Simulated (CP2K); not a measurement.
# CH4S (methanethiol): PM6

What is the vertical ionisation energy of CH4S (methanethiol) at PM6? 

The calculation is run with CP2K 2026.2.

4 further runs of the same task are left out: 1 that didn't finish, 3 set aside as unsound or not needed.

**What was measured.**

From NIST CCCBDB, for the gas: vertical ionisation energy 9.44 eV; dipole moment 1.52 D.

The runs below are set against these values where they give the same quantity.

## Step 1: Starting point

The species is CH4S (6 atoms), meant as a singlet with charge 0. As SMILES, `CS`. The coordinates come from a PBE0-D4/def2-TZVP relaxation.

Bond lengths: C1–S2 1.806 Å, C1–H3 1.089 Å, C1–H4 1.090 Å, C1–H5 1.089 Å, S2–H6 1.342 Å. Angles: C1–S2–H6 97.1°, S2–C1–H3 111.5°, S2–C1–H4 106.2°, S2–C1–H5 111.5°, H3–C1–H4 108.6°, H3–C1–H5 110.3°, H4–C1–H5 108.6°.

## Step 2: The energy at PM6

run.inp reads:

```
&GLOBAL
  PROJECT_NAME run
  RUN_TYPE ENERGY
  PRINT_LEVEL MEDIUM
&END GLOBAL
&FORCE_EVAL
  METHOD Quickstep
  &DFT
    CHARGE 0
    MULTIPLICITY 1
    &QS
      METHOD PM6
      EPS_DEFAULT 1.0E-10
      &SE
        &COULOMB
          CUTOFF [angstrom] 50
          RC_RANGE [angstrom] 0
        &END COULOMB
        &EXCHANGE
          CUTOFF [angstrom] 50
          RC_RANGE [angstrom] 0
        &END EXCHANGE
      &END SE
    &END QS
    ! isolated system
    &POISSON
      PERIODIC NONE
      POISSON_SOLVER ANALYTIC
    &END POISSON
    ! self-consistent field
    &SCF
      SCF_GUESS ATOMIC
      EPS_SCF 1.0E-07
      MAX_SCF 150
      &DIAGONALIZATION
        ALGORITHM STANDARD
      &END DIAGONALIZATION
      &MIXING
        METHOD DIRECT_P_MIXING
        ALPHA 0.4
      &END MIXING
    &END SCF
    &PRINT
      &MOMENTS
        PERIODIC F
        REFERENCE COM
        MAX_MOMENT 1
      &END MOMENTS
      &MO ON
        ENERGIES T
        OCCUPATION_NUMBERS T
        NDIGITS 6
        &EACH
          QS_SCF 0
        &END EACH
        ADD_LAST NUMERIC
      &END MO
      &HIRSHFELD OFF
      &END HIRSHFELD
    &END PRINT
  &END DFT
  ! atoms, cell and kinds
  &SUBSYS
    &CELL
      ABC [angstrom] 13.7 14.7 14.4
      PERIODIC NONE
    &END CELL
    &COORD
      C     -0.144730    -0.282510    -0.375110
      S      0.565000     0.041950     1.253720
      H     -1.183620     0.040360    -0.430010
      H     -0.109440    -1.363350    -0.511920
      H      0.439040     0.186520    -1.166170
      H      0.433740     1.377050     1.229490
    &END COORD
    &TOPOLOGY
      &CENTER_COORDINATES
      &END CENTER_COORDINATES
    &END TOPOLOGY
  &END SUBSYS
&END FORCE_EVAL
```

Started as:

```
OMP_NUM_THREADS=1 cp2k.psmp run.inp > run.out
```

Output:

```text
CP2K| version string:                                       CP2K version 2026.2
[...]
 GLOBAL| Method name                                                        CP2K
[...]
 GLOBAL| Run type                                                         ENERGY
[...]
                             - Atoms:                                          6
[...]
                             - Spherical basis functions:                     17
[...]
 Number of electrons:                                                         14
[...]
     1 P_Mix/Diag. 0.40E+00    0.0     0.92908290        -9.6824334117 -9.68E+00
[...]
    25 DIIS/Diag.  0.48E-07    0.0     0.00000005       -12.9135257840 -6.39E-14
  *** SCF run converged in    25 steps ***
  Core-core repulsion energy [eV]:                            492.15975382375336
  Core Hamiltonian energy [eV]:                              -542.41790424427302
  Two-electron integral energy [eV]:                         -602.27351325616507
  Electronic energy [eV]:                                    -843.55466087235550
  Total energy [eV]:                                         -351.39490704860214
  Atomic reference energy [eV]:                               351.25972449999148
  Heat of formation [kcal/mol]:                                -3.11738387526441
[...]
 SE_DIPOLE| Moment [Debye]          0.69954690      -0.63277713       1.41631527
 SE_DIPOLE| Derivative [a.u.]       0.00000000       0.00000000       0.00000000
 ENERGY| Total FORCE_EVAL ( QS ) energy [hartree]            -12.913525783950060
[...]
```

It took 0.22 s on 1 thread of Arm Neoverse V2, shared host.

## Step 3: The doublet cation, same level

job.inp reads:

```
&GLOBAL
    PROJECT job
    RUN_TYPE ENERGY
    PRINT_LEVEL MEDIUM
&END

&FORCE_EVAL
    METHOD Quickstep
    &DFT
        CHARGE 1
        MULTIPLICITY 2
        UKS T
        &QS
            METHOD PM6
            EPS_DEFAULT 1.0E-10
            &SE
                &COULOMB
                    CUTOFF [angstrom] 50
                    RC_RANGE [angstrom] 0
                &END
                &EXCHANGE
                    CUTOFF [angstrom] 50
                    RC_RANGE [angstrom] 0
                &END
            &END
        &END
        ! cluster boundary conditions
        &POISSON
            PERIODIC NONE
            POISSON_SOLVER ANALYTIC
        &END
        &SCF
            SCF_GUESS ATOMIC
            EPS_SCF 1.0E-07
            MAX_SCF 150
            &DIAGONALIZATION
                ALGORITHM STANDARD
            &END
            &MIXING
                METHOD DIRECT_P_MIXING
                ALPHA 0.4
            &END
        &END
        &PRINT
            &MOMENTS
                PERIODIC F
                REFERENCE COM
                MAX_MOMENT 1
            &END
            &MO ON
                ENERGIES T
                OCCUPATION_NUMBERS T
                NDIGITS 6
                &EACH
                    QS_SCF 0
                &END
                ADD_LAST NUMERIC
            &END
            &HIRSHFELD OFF
            &END
        &END
    &END
    &SUBSYS
        &CELL
            ABC 13.7 14.7 14.4
            PERIODIC NONE
        &END
        &COORD
            C     -0.144730    -0.282510    -0.375110
            S      0.565000     0.041950     1.253720
            H     -1.183620     0.040360    -0.430010
            H     -0.109440    -1.363350    -0.511920
            H      0.439040     0.186520    -1.166170
            H      0.433740     1.377050     1.229490
        &END
        &TOPOLOGY
            &CENTER_COORDINATES
            &END
        &END
    &END
&END
```

Started as:

```
OMP_NUM_THREADS=1 cp2k.psmp job.inp > job.out
```

Output:

```text
CP2K| version string:                                       CP2K version 2026.2
[...]
 GLOBAL| Method name                                                        CP2K
[...]
 GLOBAL| Run type                                                         ENERGY
[...]
                             - Atoms:                                          6
[...]
                             - Spherical basis functions:                     17
[...]
 Number of electrons:                                                          7
[...]
     1 P_Mix/Diag. 0.40E+00    0.0     0.53729981        -9.3344066060 -9.33E+00
[...]
    38 DIIS/Diag.  0.69E-07    0.0     0.00000007       -12.5936769025 -5.51E-14
  *** SCF run converged in    38 steps ***
  Core-core repulsion energy [eV]:                            492.15975382375336
  Core Hamiltonian energy [eV]:                              -509.84174819657795
  Two-electron integral energy [eV]:                         -650.01876397286389
  Electronic energy [eV]:                                    -834.85113018300990
  Total energy [eV]:                                         -342.69137635925648
  Atomic reference energy [eV]:                               351.25972449999148
  Heat of formation [kcal/mol]:                               197.59081779486624
[...]
 SE_DIPOLE| Moment [Debye]         -0.05455439      -0.82352307      -0.28376532
 SE_DIPOLE| Derivative [a.u.]       0.00000000       0.00000000       0.00000000
 ENERGY| Total FORCE_EVAL ( QS ) energy [hartree]            -12.593676902495666
[...]
```

It took 0.26 s on 1 thread of Arm Neoverse V2, shared host.

## Step 4: What came out

At PM6:

```
                                          quantity           value
                        singlet CH4S: total energy    -12.91353 Eh
                       singlet CH4S: dipole moment          1.70 D
                         singlet CH4S: HOMO energy        -8.93 eV
                   singlet CH4S: heat of formation   -3.1 kcal/mol
                      doublet cation: total energy    -12.59368 Eh
doublet cation: HOMO energy (highest over α and β)       -16.51 eV
                 doublet cation: heat of formation  197.6 kcal/mol
vertical ionisation energy (to the doublet cation)        8.704 eV
```

In words: Removing an electron at fixed nuclei costs 8.70 eV (201 kcal/mol). The measured vertical value is 9.44 eV (NIST CCCBDB): this level is 0.74 eV (8 %) too low. The measured dipole moment is 1.52 D (NIST CCCBDB); the computed value is 0.18 D (12 %) too high.
